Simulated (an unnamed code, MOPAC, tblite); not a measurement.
# Ladder of methods for the band gap of 4H SiC

Reference value: 3.26 eV (measured, temperature not stated, not corrected to a static lattice; as tabulated in Deguchi et al. (2016), arXiv:1512.06930).

```
level (code)                                  value (eV)  cell (Å³/atom)  difference (eV)
---------------------------------------  ---------------  --------------  ---------------
GFN1-xTB (tblite)                                   2.40           11.30            -0.86
PM7 semi-empirical Hartree-Fock (MOPAC)             7.68           11.26            +4.42
LDA (unnamed code)                             2.15 (indirect)           10.36            -1.11
PBE (unnamed code)                             2.20 (indirect)           10.36            -1.06
PBEsol (unnamed code)                          2.09 (indirect)           10.36            -1.17
PBE-D3(BJ) (unnamed code)                      2.23 (indirect)           10.28            -1.03
r²SCAN (unnamed code)                          2.57 (indirect)           10.36            -0.69
r²SCAN+rVV10 (unnamed code)                    2.56 (indirect)           10.30            -0.70
PBE0 (unnamed code)                            3.83 (indirect)           10.36            +0.57
```

Leaving aside GFN1-xTB (doubt noted below), PM7 semi-empirical Hartree-Fock (MOPAC) (doubt noted below): Once the reference is moved by up to 0.23 eV (a margin picked here for doubts on the reference and the settings, and for temperature and zero-point motion) and values within 0.03 eV count as equal, the nearest can be PBE0 (+0.57 eV), r²SCAN (-0.69 eV) or r²SCAN+rVV10 (-0.70 eV). Among them PBEsol (-1.17 eV) misses by most.

Density-functional gaps are differences of (generalised) Kohn–Sham levels of a static lattice; semilocal ones lie below quasiparticle gaps as a rule. Measured gaps hold zero-point and thermal shifts unless a correction is named.  GFN1-xTB, PM7 semi-empirical Hartree-Fock (MOPAC): the gap is read on the k mesh or supercell of the run alone and can be too large. GFN1-xTB, PM7 semi-empirical Hartree-Fock (MOPAC): the method was fitted mainly to molecules. PM7 semi-empirical Hartree-Fock (MOPAC): gaps of these semi-empirical methods are Hartree–Fock-like level differences, and their formation enthalpies are fitted 298 K values. Values are at the measured cell; GFN1-xTB at the level's own relaxed cell; PM7 semi-empirical Hartree-Fock (MOPAC) at the level's own relaxed cell; PBE-D3(BJ) at the level's own relaxed cell; r²SCAN+rVV10 at the level's own equilibrium cell. Cutoffs and k meshes differ between the levels. The unnamed code's density-functional and Hartree–Fock values are scalar-relativistic unless marked +SOC, with PAW data made under PBE.

Differences are worked out from the printed values.

The unnamed code is a quantum-chemistry and plane-wave program.
